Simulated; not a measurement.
In PBEsol (plane waves, PAW), Ru in the hcp (Mg type) structure (P6_3/mmc) relaxes to a = 2.690 Å, c = 4.251 Å. Ru has 12 nearest neighbours from 2.63 Å (anticuboctahedral).

Electronic character: metallic (no gap).

An equation-of-state fit gives a bulk modulus of 346 GPa. The relaxed-ion elastic constants in GPa are C11 = 629, C12 = 203, C13 = 188, C33 = 706, C44 = 205. The elastic constants imply a Debye temperature near 577 K.

Measured, for comparison: V (Å³/atom) 13.45 [static lattice; 0 K; as given in K. Lejaeghere, V. Van Speybroeck, G. Van Oost et al., Critical reviews in solid state and materials sciences (2013), arXiv:1204.2733] against 13.32; B₀ (GPa) 318 [static lattice; 0 K; as given in Vázquez-Parga, Fernández-Martínez, Viñes, J. Chem. Theory Comput. (2023), doi:10.1021/acs.jctc.3c00612] against 346; C11 (GPa) 563 [temperature not stated; as given in Michael J. Mehl, Dimitrios A. Papaconstantopoulos, Physical review. B, Condensed matter (1996), arXiv:mtrl-th/9602003] against 629. The calculation is for a static lattice.

The cell was relaxed with PBEsol under the symmetry of its start. No spin polarisation was allowed. As this level gives no gap, shear constants depend on the k-mesh and smearing (Fermi–Dirac, 0.1 eV here). Axis ratios of metals converge slowly with the k-mesh, so a and c are less sure than the volume. Scalar-relativistic: spin–orbit coupling is off unless named, which matters more the heavier the elements.

Potentials: the later of the program's two PAW sets.
